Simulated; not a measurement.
PtSe₂ (CdI2 type): measured values beside static-lattice DFT from the program (plane waves, PAW), each functional on its own relaxed cell.

Basis and source of the measured values:
- a, c: temperature not stated; as given in Torbjörn Björkman, The Journal of Chemical Physics (2014), arXiv:1406.2436
- gap: semimetal, ARPES; temperature not stated; as given in Two-dimensional noble-metal chalcogenides and phosphochalcogenides, Angew. Chem. Int. Ed. (2020), anie201914886, PMC7463173

```csv
quantity,measured,PBE,r²SCAN
a (Å),3.727,3.752,3.717
c (Å),5.074,6.483,5.829
gap (eV),0.00,0.81,0.55
```

The far too long c comes from the missing dispersion correction, which leaves the layers too far apart. The gaps belong to these stretched cells: weaker coupling between the layers opens a gap where the real crystal is a semimetal, so they don't show what either functional gives at the measured cell.

Where the basis is not the static lattice, differences also hold thermal and zero-point effects, which the calculations leave out.

Relaxed far from the usual cell of the phase: PtSe2, CdI2 type with PBE. Weakly bound layers, chains or molecules computed without a dispersion correction, so cells and soft constants are ill determined: PtSe2, CdI2 type with PBE; PtSe2, CdI2 type with r²SCAN. All cells were relaxed under the symmetry of their starts (and spin orders); stability against distortions was not tested throughout. Rows with no word on spin ran without spin polarisation. Spin–orbit coupling is left out wherever it is not named.

Potentials: the later of the program's two PAW sets.

The program is a plane-wave DFT code.
